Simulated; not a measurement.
# BH₃F (doublet): PBE0, B3LYP, r2SCAN0 over a scan of the distance B1–H4 along a hydrogen transfer, cc-pVDZ, part 2 of 3

Gaussian basis; cc-pVDZ, all electrons in the functionals. Earlier steps stand in the parts before.

### Step 10. PBE0, 1.518 Å

Input file in.yaml:

```yaml
crystal:
  periodic: [false, false, false]
  atoms:
    - {symbol: B, position_ang: [-1.409099, 0.000000, 0.000000]}
    - {symbol: H, position_ang: [-2.005832, 1.033571, 0.000000]}
    - {symbol: H, position_ang: [-2.005832, -1.033571, 0.000000]}
    - {symbol: H, position_ang: [0.108901, 0.000000, 0.000000]}
    - {symbol: F, position_ang: [1.008901, 0.000000, 0.000000]}
basis:
  gaussian: {orbitals: cc-pVDZ}
magnetization: {spin_polarized: true, initial_magnetization: 1}
hamiltonian: {xc: {name: PBE0}}
output: {orbitals: {seedname: orbitals}}
```

Launch:

```sh
dft run in.yaml --threads 1 --pin off --events-out ev --progress --plain --max-ram 2393MiB
```

What it wrote, cut to the lines that bear on the results:

```text
Functional definition: PBE0
  name "PBE0"
  cite "Adamo & Barone, J. Chem. Phys. 110, 6158 (1999) doi:10.1063/1.478522"
  cite "Perdew, Burke & Ernzerhof, Phys. Rev. Lett. 77, 3865 (1996) doi:10.1103/PhysRevLett.77.3865"
  parent pbe
[...]
388 factors; integrals over basis functions are off by at most 1.1e-3 eV
[...]
mean field -3434.64842402 eV, -126.2210014944 hartree, gradient 3.1e-5 eV, S^2 0.752414; 0 other end points of the search recorded, 0 dependent functions left out
reference -3434.64844267 eV, -126.2210021797 hartree; 9, 8 occupied and 34, 35 virtual orbitals, 388 factors
Total energy: -3434.64844267 eV, -126.2210021797 hartree
```

Wall time 0.81 s (1 thread of Arm Neoverse V2, shared host).

From the report: ⟨S²⟩ of the determinant 0.752 (pure doublet: 0.75).

From 1.194 Å: -7.6 kcal/mol.

### Step 11. B3LYP, 1.110 Å

Input file in.yaml:

```yaml
crystal:
  periodic: [false, false, false]
  atoms:
    - {symbol: B, position_ang: [-1.396574, 0.000000, 0.000000]}
    - {symbol: H, position_ang: [-1.993307, 1.033571, 0.000000]}
    - {symbol: H, position_ang: [-1.993307, -1.033571, 0.000000]}
    - {symbol: H, position_ang: [-0.286574, 0.000000, 0.000000]}
    - {symbol: F, position_ang: [1.021426, 0.000000, 0.000000]}
basis:
  gaussian: {orbitals: cc-pVDZ}
magnetization: {spin_polarized: true, initial_magnetization: 1}
hamiltonian: {xc: {name: B3LYP}}
```

Launched as before.

What it wrote, cut to the lines that bear on the results:

```text
Functional definition: B3LYP
  name "B3LYP"
  cite "Stephens, Devlin, Chabalowski & Frisch, J. Phys. Chem. 98, 11623 (1994) doi:10.1021/j100096a001"
  cite "Becke, Phys. Rev. A 38, 3098 (1988) doi:10.1103/PhysRevA.38.3098"
  cite "Lee, Yang & Parr, Phys. Rev. B 37, 785 (1988) doi:10.1103/PhysRevB.37.785"
  cite "Vosko, Wilk & Nusair, Can. J. Phys. 58, 1200 (1980) doi:10.1139/p80-159"
[...]
386 factors; integrals over basis functions are off by at most 1.1e-3 eV
[...]
mean field -3438.02548324 eV, -126.3451061316 hartree, gradient 2.9e-5 eV, S^2 0.753496; 0 other end points of the search recorded, 0 dependent functions left out
reference -3438.02564876 eV, -126.3451122143 hartree; 9, 8 occupied and 34, 35 virtual orbitals, 386 factors
Total energy: -3438.02564876 eV, -126.3451122143 hartree
```

Run time: 0.81 s. Hardware: 1 thread of Arm Neoverse V2, shared host.

From the report: ⟨S²⟩ of the determinant 0.753 (pure doublet: 0.75).

### Step 12. B3LYP, 1.194 Å

Input file in.yaml:

```yaml
crystal:
  periodic: [false, false, false]
  atoms:
    - {symbol: B, position_ang: [-1.399136, 0.000000, 0.000000]}
    - {symbol: H, position_ang: [-1.995869, 1.033571, 0.000000]}
    - {symbol: H, position_ang: [-1.995869, -1.033571, 0.000000]}
    - {symbol: H, position_ang: [-0.205670, 0.000000, 0.000000]}
    - {symbol: F, position_ang: [1.018864, 0.000000, 0.000000]}
basis:
  gaussian: {orbitals: cc-pVDZ}
magnetization: {spin_polarized: true, initial_magnetization: 1}
hamiltonian: {xc: {name: B3LYP}}
```

Launched as before.

What it wrote, cut to the lines that bear on the results:

```text
Functional definition: B3LYP
  name "B3LYP"
  cite "Stephens, Devlin, Chabalowski & Frisch, J. Phys. Chem. 98, 11623 (1994) doi:10.1021/j100096a001"
  cite "Becke, Phys. Rev. A 38, 3098 (1988) doi:10.1103/PhysRevA.38.3098"
  cite "Lee, Yang & Parr, Phys. Rev. B 37, 785 (1988) doi:10.1103/PhysRevB.37.785"
  cite "Vosko, Wilk & Nusair, Can. J. Phys. 58, 1200 (1980) doi:10.1139/p80-159"
[...]
386 factors; integrals over basis functions are off by at most 1.2e-3 eV
[...]
mean field -3438.30699430 eV, -126.3554514722 hartree, gradient 2.9e-5 eV, S^2 0.753888; 0 other end points of the search recorded, 0 dependent functions left out
reference -3438.30716035 eV, -126.3554575747 hartree; 9, 8 occupied and 34, 35 virtual orbitals, 386 factors
Total energy: -3438.30716035 eV, -126.3554575747 hartree
```

Run time: 0.81 s. Hardware: 1 thread of Arm Neoverse V2, shared host.

From the report: ⟨S²⟩ of the determinant 0.754 (pure doublet: 0.75).

### Step 13. B3LYP, 1.240 Å

Input file in.yaml:

```yaml
crystal:
  periodic: [false, false, false]
  atoms:
    - {symbol: B, position_ang: [-1.400564, 0.000000, 0.000000]}
    - {symbol: H, position_ang: [-1.997298, 1.033571, 0.000000]}
    - {symbol: H, position_ang: [-1.997298, -1.033571, 0.000000]}
    - {symbol: H, position_ang: [-0.160564, 0.000000, 0.000000]}
    - {symbol: F, position_ang: [1.017436, 0.000000, 0.000000]}
basis:
  gaussian: {orbitals: cc-pVDZ}
magnetization: {spin_polarized: true, initial_magnetization: 1}
hamiltonian: {xc: {name: B3LYP}}
```

The command is unchanged.

What it wrote, cut to the lines that bear on the results:

```text
Functional definition: B3LYP
  name "B3LYP"
  cite "Stephens, Devlin, Chabalowski & Frisch, J. Phys. Chem. 98, 11623 (1994) doi:10.1021/j100096a001"
  cite "Becke, Phys. Rev. A 38, 3098 (1988) doi:10.1103/PhysRevA.38.3098"
  cite "Lee, Yang & Parr, Phys. Rev. B 37, 785 (1988) doi:10.1103/PhysRevB.37.785"
  cite "Vosko, Wilk & Nusair, Can. J. Phys. 58, 1200 (1980) doi:10.1139/p80-159"
[...]
386 factors; integrals over basis functions are off by at most 1.4e-3 eV
[...]
mean field -3438.41404280 eV, -126.3593854320 hartree, gradient 2.9e-5 eV, S^2 0.753946; 0 other end points of the search recorded, 0 dependent functions left out
reference -3438.41420931 eV, -126.3593915512 hartree; 9, 8 occupied and 34, 35 virtual orbitals, 386 factors
Total energy: -3438.41420931 eV, -126.3593915512 hartree
```

Run time: 0.81 s. Hardware: 1 thread of Arm Neoverse V2, shared host.

From the report: ⟨S²⟩ of the determinant 0.754 (pure doublet: 0.75).

From 1.194 Å: -2.5 kcal/mol.

### Step 14. B3LYP, 1.286 Å

Input file in.yaml:

```yaml
crystal:
  periodic: [false, false, false]
  atoms:
    - {symbol: B, position_ang: [-1.401976, 0.000000, 0.000000]}
    - {symbol: H, position_ang: [-1.998710, 1.033571, 0.000000]}
    - {symbol: H, position_ang: [-1.998710, -1.033571, 0.000000]}
    - {symbol: H, position_ang: [-0.115976, 0.000000, 0.000000]}
    - {symbol: F, position_ang: [1.016024, 0.000000, 0.000000]}
basis:
  gaussian: {orbitals: cc-pVDZ}
magnetization: {spin_polarized: true, initial_magnetization: 1}
hamiltonian: {xc: {name: B3LYP}}
```

Same command.

What it wrote, cut to the lines that bear on the results:

```text
Functional definition: B3LYP
  name "B3LYP"
  cite "Stephens, Devlin, Chabalowski & Frisch, J. Phys. Chem. 98, 11623 (1994) doi:10.1021/j100096a001"
  cite "Becke, Phys. Rev. A 38, 3098 (1988) doi:10.1103/PhysRevA.38.3098"
  cite "Lee, Yang & Parr, Phys. Rev. B 37, 785 (1988) doi:10.1103/PhysRevB.37.785"
  cite "Vosko, Wilk & Nusair, Can. J. Phys. 58, 1200 (1980) doi:10.1139/p80-159"
[...]
386 factors; integrals over basis functions are off by at most 1.6e-3 eV
[...]
mean field -3438.50017780 eV, -126.3625508350 hartree, gradient 7.2e-5 eV, S^2 0.753832; 0 other end points of the search recorded, 0 dependent functions left out
reference -3438.50034488 eV, -126.3625569751 hartree; 9, 8 occupied and 34, 35 virtual orbitals, 386 factors
Total energy: -3438.50034488 eV, -126.3625569751 hartree
```

Run time: 0.81 s. Hardware: 1 thread of Arm Neoverse V2, shared host.

From the report: ⟨S²⟩ of the determinant 0.754 (pure doublet: 0.75).

From 1.194 Å: -4.5 kcal/mol.

### Step 15. B3LYP, 1.333 Å

Input file in.yaml:

```yaml
crystal:
  periodic: [false, false, false]
  atoms:
    - {symbol: B, position_ang: [-1.403419, 0.000000, 0.000000]}
    - {symbol: H, position_ang: [-2.000153, 1.033571, 0.000000]}
    - {symbol: H, position_ang: [-2.000153, -1.033571, 0.000000]}
    - {symbol: H, position_ang: [-0.070419, 0.000000, 0.000000]}
    - {symbol: F, position_ang: [1.014581, 0.000000, 0.000000]}
basis:
  gaussian: {orbitals: cc-pVDZ}
magnetization: {spin_polarized: true, initial_magnetization: 1}
hamiltonian: {xc: {name: B3LYP}}
```

Launched as before.

What it wrote, cut to the lines that bear on the results:

```text
Functional definition: B3LYP
  name "B3LYP"
  cite "Stephens, Devlin, Chabalowski & Frisch, J. Phys. Chem. 98, 11623 (1994) doi:10.1021/j100096a001"
  cite "Becke, Phys. Rev. A 38, 3098 (1988) doi:10.1103/PhysRevA.38.3098"
  cite "Lee, Yang & Parr, Phys. Rev. B 37, 785 (1988) doi:10.1103/PhysRevB.37.785"
  cite "Vosko, Wilk & Nusair, Can. J. Phys. 58, 1200 (1980) doi:10.1139/p80-159"
[...]
386 factors; integrals over basis functions are off by at most 1.7e-3 eV
[...]
mean field -3438.57360502 eV, -126.3652492357 hartree, gradient 6.7e-5 eV, S^2 0.753537; 0 other end points of the search recorded, 0 dependent functions left out
reference -3438.57377282 eV, -126.3652554020 hartree; 9, 8 occupied and 34, 35 virtual orbitals, 386 factors
Total energy: -3438.57377282 eV, -126.3652554020 hartree
```

It took 0.81 s on 1 thread of Arm Neoverse V2, shared host.

From the report: ⟨S²⟩ of the determinant 0.754 (pure doublet: 0.75).

From 1.194 Å: -6.1 kcal/mol.

### Step 16. B3LYP, 1.379 Å

Input file in.yaml:

```yaml
crystal:
  periodic: [false, false, false]
  atoms:
    - {symbol: B, position_ang: [-1.404831, 0.000000, 0.000000]}
    - {symbol: H, position_ang: [-2.001565, 1.033571, 0.000000]}
    - {symbol: H, position_ang: [-2.001565, -1.033571, 0.000000]}
    - {symbol: H, position_ang: [-0.025831, 0.000000, 0.000000]}
    - {symbol: F, position_ang: [1.013169, 0.000000, 0.000000]}
basis:
  gaussian: {orbitals: cc-pVDZ}
magnetization: {spin_polarized: true, initial_magnetization: 1}
hamiltonian: {xc: {name: B3LYP}}
```

Same command.

What it wrote, cut to the lines that bear on the results:

```text
Functional definition: B3LYP
  name "B3LYP"
  cite "Stephens, Devlin, Chabalowski & Frisch, J. Phys. Chem. 98, 11623 (1994) doi:10.1021/j100096a001"
  cite "Becke, Phys. Rev. A 38, 3098 (1988) doi:10.1103/PhysRevA.38.3098"
  cite "Lee, Yang & Parr, Phys. Rev. B 37, 785 (1988) doi:10.1103/PhysRevB.37.785"
  cite "Vosko, Wilk & Nusair, Can. J. Phys. 58, 1200 (1980) doi:10.1139/p80-159"
[...]
387 factors; integrals over basis functions are off by at most 1.7e-3 eV
[...]
mean field -3438.62947671 eV, -126.3673024822 hartree, gradient 6.3e-5 eV, S^2 0.753129; 0 other end points of the search recorded, 0 dependent functions left out
reference -3438.62964532 eV, -126.3673086787 hartree; 9, 8 occupied and 34, 35 virtual orbitals, 387 factors
Total energy: -3438.62964532 eV, -126.3673086787 hartree
```

It took 0.81 s on 1 thread of Arm Neoverse V2, shared host.

From the report: ⟨S²⟩ of the determinant 0.753 (pure doublet: 0.75).

From 1.194 Å: -7.4 kcal/mol.

### Step 17. B3LYP, 1.425 Å

Input file in.yaml:

```yaml
crystal:
  periodic: [false, false, false]
  atoms:
    - {symbol: B, position_ang: [-1.406244, 0.000000, 0.000000]}
    - {symbol: H, position_ang: [-2.002977, 1.033571, 0.000000]}
    - {symbol: H, position_ang: [-2.002977, -1.033571, 0.000000]}
    - {symbol: H, position_ang: [0.018756, 0.000000, 0.000000]}
    - {symbol: F, position_ang: [1.011756, 0.000000, 0.000000]}
basis:
  gaussian: {orbitals: cc-pVDZ}
magnetization: {spin_polarized: true, initial_magnetization: 1}
hamiltonian: {xc: {name: B3LYP}}
```

Same command.

What it wrote, cut to the lines that bear on the results:

```text
Functional definition: B3LYP
  name "B3LYP"
  cite "Stephens, Devlin, Chabalowski & Frisch, J. Phys. Chem. 98, 11623 (1994) doi:10.1021/j100096a001"
  cite "Becke, Phys. Rev. A 38, 3098 (1988) doi:10.1103/PhysRevA.38.3098"
  cite "Lee, Yang & Parr, Phys. Rev. B 37, 785 (1988) doi:10.1103/PhysRevB.37.785"
  cite "Vosko, Wilk & Nusair, Can. J. Phys. 58, 1200 (1980) doi:10.1139/p80-159"
[...]
388 factors; integrals over basis functions are off by at most 1.4e-3 eV
[...]
mean field -3438.65933882 eV, -126.3683998946 hartree, gradient 6.0e-5 eV, S^2 0.752687; 0 other end points of the search recorded, 0 dependent functions left out
reference -3438.65950839 eV, -126.3684061261 hartree; 9, 8 occupied and 34, 35 virtual orbitals, 388 factors
Total energy: -3438.65950839 eV, -126.3684061261 hartree
```

Run time: 0.81 s. Hardware: 1 thread of Arm Neoverse V2, shared host.

From the report: ⟨S²⟩ of the determinant 0.753 (pure doublet: 0.75).

From 1.194 Å: -8.1 kcal/mol.

### Step 18. B3LYP, 1.472 Å

Input file in.yaml:

```yaml
crystal:
  periodic: [false, false, false]
  atoms:
    - {symbol: B, position_ang: [-1.407686, 0.000000, 0.000000]}
    - {symbol: H, position_ang: [-2.004420, 1.033571, 0.000000]}
    - {symbol: H, position_ang: [-2.004420, -1.033571, 0.000000]}
    - {symbol: H, position_ang: [0.064314, 0.000000, 0.000000]}
    - {symbol: F, position_ang: [1.010314, 0.000000, 0.000000]}
basis:
  gaussian: {orbitals: cc-pVDZ}
magnetization: {spin_polarized: true, initial_magnetization: 1}
hamiltonian: {xc: {name: B3LYP}}
```

The command is unchanged.

What it wrote, cut to the lines that bear on the results:

```text
Functional definition: B3LYP
  name "B3LYP"
  cite "Stephens, Devlin, Chabalowski & Frisch, J. Phys. Chem. 98, 11623 (1994) doi:10.1021/j100096a001"
  cite "Becke, Phys. Rev. A 38, 3098 (1988) doi:10.1103/PhysRevA.38.3098"
  cite "Lee, Yang & Parr, Phys. Rev. B 37, 785 (1988) doi:10.1103/PhysRevB.37.785"
  cite "Vosko, Wilk & Nusair, Can. J. Phys. 58, 1200 (1980) doi:10.1139/p80-159"
[...]
388 factors; integrals over basis functions are off by at most 1.3e-3 eV
[...]
mean field -3438.64233345 eV, -126.3677749588 hartree, gradient 5.4e-5 eV, S^2 0.752278; 0 other end points of the search recorded, 0 dependent functions left out
reference -3438.64250413 eV, -126.3677812311 hartree; 9, 8 occupied and 34, 35 virtual orbitals, 388 factors
Total energy: -3438.64250413 eV, -126.3677812311 hartree
```

Wall time 0.81 s (1 thread of Arm Neoverse V2, shared host).

From the report: ⟨S²⟩ of the determinant 0.752 (pure doublet: 0.75).

From 1.194 Å: -7.7 kcal/mol.

### Step 19. B3LYP, 1.518 Å

Input file in.yaml:

```yaml
crystal:
  periodic: [false, false, false]
  atoms:
    - {symbol: B, position_ang: [-1.409099, 0.000000, 0.000000]}
    - {symbol: H, position_ang: [-2.005832, 1.033571, 0.000000]}
    - {symbol: H, position_ang: [-2.005832, -1.033571, 0.000000]}
    - {symbol: H, position_ang: [0.108901, 0.000000, 0.000000]}
    - {symbol: F, position_ang: [1.008901, 0.000000, 0.000000]}
basis:
  gaussian: {orbitals: cc-pVDZ}
magnetization: {spin_polarized: true, initial_magnetization: 1}
hamiltonian: {xc: {name: B3LYP}}
```

Same command.

What it wrote, cut to the lines that bear on the results:

```text
Functional definition: B3LYP
  name "B3LYP"
  cite "Stephens, Devlin, Chabalowski & Frisch, J. Phys. Chem. 98, 11623 (1994) doi:10.1021/j100096a001"
  cite "Becke, Phys. Rev. A 38, 3098 (1988) doi:10.1103/PhysRevA.38.3098"
  cite "Lee, Yang & Parr, Phys. Rev. B 37, 785 (1988) doi:10.1103/PhysRevB.37.785"
  cite "Vosko, Wilk & Nusair, Can. J. Phys. 58, 1200 (1980) doi:10.1139/p80-159"
[...]
388 factors; integrals over basis functions are off by at most 1.1e-3 eV
[...]
mean field -3438.54757573 eV, -126.3642926769 hartree, gradient 5.1e-5 eV, S^2 0.751962; 0 other end points of the search recorded, 0 dependent functions left out
reference -3438.54774762 eV, -126.3642989937 hartree; 9, 8 occupied and 34, 35 virtual orbitals, 388 factors
Total energy: -3438.54774762 eV, -126.3642989937 hartree
```

Run time: 0.81 s. Hardware: 1 thread of Arm Neoverse V2, shared host.

From the report: ⟨S²⟩ of the determinant 0.752 (pure doublet: 0.75).

From 1.194 Å: -5.5 kcal/mol.

### Step 20. r2SCAN0, 1.110 Å

Input file in.yaml:

```yaml
crystal:
  periodic: [false, false, false]
  atoms:
    - {symbol: B, position_ang: [-1.396574, 0.000000, 0.000000]}
    - {symbol: H, position_ang: [-1.993307, 1.033571, 0.000000]}
    - {symbol: H, position_ang: [-1.993307, -1.033571, 0.000000]}
    - {symbol: H, position_ang: [-0.286574, 0.000000, 0.000000]}
    - {symbol: F, position_ang: [1.021426, 0.000000, 0.000000]}
basis:
  gaussian: {orbitals: cc-pVDZ}
magnetization: {spin_polarized: true, initial_magnetization: 1}
hamiltonian: {xc: {name: r2SCAN0}}
```

Launched as before.

What it wrote, cut to the lines that bear on the results:

```text
Functional definition: r2SCAN0
  name "r2SCAN0"
  cite "Bursch, Neugebauer, Ehlert & Grimme, J. Chem. Phys. 156, 134105 (2022) doi:10.1063/5.0086040"
  cite "Furness, Kaplan, Ning, Perdew & Sun, J. Phys. Chem. Lett. 11, 8208 (2020) doi:10.1021/acs.jpclett.0c02405"
  cite "Furness, Kaplan, Ning, Perdew & Sun, J. Phys. Chem. Lett. 11, 9248 (2020) doi:10.1021/acs.jpclett.0c03077"
  parent r2scan
[...]
386 factors; integrals over basis functions are off by at most 1.1e-3 eV
[...]
mean field -3435.70158683 eV, -126.2597045139 hartree, gradient 5.4e-5 eV, S^2 0.757000; 0 other end points of the search recorded, 0 dependent functions left out
reference -3435.70159287 eV, -126.2597047359 hartree; 9, 8 occupied and 34, 35 virtual orbitals, 386 factors
Total energy: -3435.70159287 eV, -126.2597047359 hartree
```

Wall time 1.5 s (1 thread of Arm Neoverse V2, shared host).

From the report: ⟨S²⟩ of the determinant 0.757 (pure doublet: 0.75).

### Step 21. r2SCAN0, 1.194 Å

Input file in.yaml:

```yaml
crystal:
  periodic: [false, false, false]
  atoms:
    - {symbol: B, position_ang: [-1.399136, 0.000000, 0.000000]}
    - {symbol: H, position_ang: [-1.995869, 1.033571, 0.000000]}
    - {symbol: H, position_ang: [-1.995869, -1.033571, 0.000000]}
    - {symbol: H, position_ang: [-0.205670, 0.000000, 0.000000]}
    - {symbol: F, position_ang: [1.018864, 0.000000, 0.000000]}
basis:
  gaussian: {orbitals: cc-pVDZ}
magnetization: {spin_polarized: true, initial_magnetization: 1}
hamiltonian: {xc: {name: r2SCAN0}}
```

The command is unchanged.

What it wrote, cut to the lines that bear on the results:

```text
Functional definition: r2SCAN0
  name "r2SCAN0"
  cite "Bursch, Neugebauer, Ehlert & Grimme, J. Chem. Phys. 156, 134105 (2022) doi:10.1063/5.0086040"
  cite "Furness, Kaplan, Ning, Perdew & Sun, J. Phys. Chem. Lett. 11, 8208 (2020) doi:10.1021/acs.jpclett.0c02405"
  cite "Furness, Kaplan, Ning, Perdew & Sun, J. Phys. Chem. Lett. 11, 9248 (2020) doi:10.1021/acs.jpclett.0c03077"
  parent r2scan
[...]
386 factors; integrals over basis functions are off by at most 1.2e-3 eV
[...]
mean field -3435.98904296 eV, -126.2702683319 hartree, gradient 2.0e-5 eV, S^2 0.758016; 0 other end points of the search recorded, 0 dependent functions left out
reference -3435.98904904 eV, -126.2702685550 hartree; 9, 8 occupied and 34, 35 virtual orbitals, 386 factors
Total energy: -3435.98904904 eV, -126.2702685550 hartree
```

Run time: 1.5 s. Hardware: 1 thread of Arm Neoverse V2, shared host.

From the report: ⟨S²⟩ of the determinant 0.758 (pure doublet: 0.75).

(Part 2 of 3 ends here.)
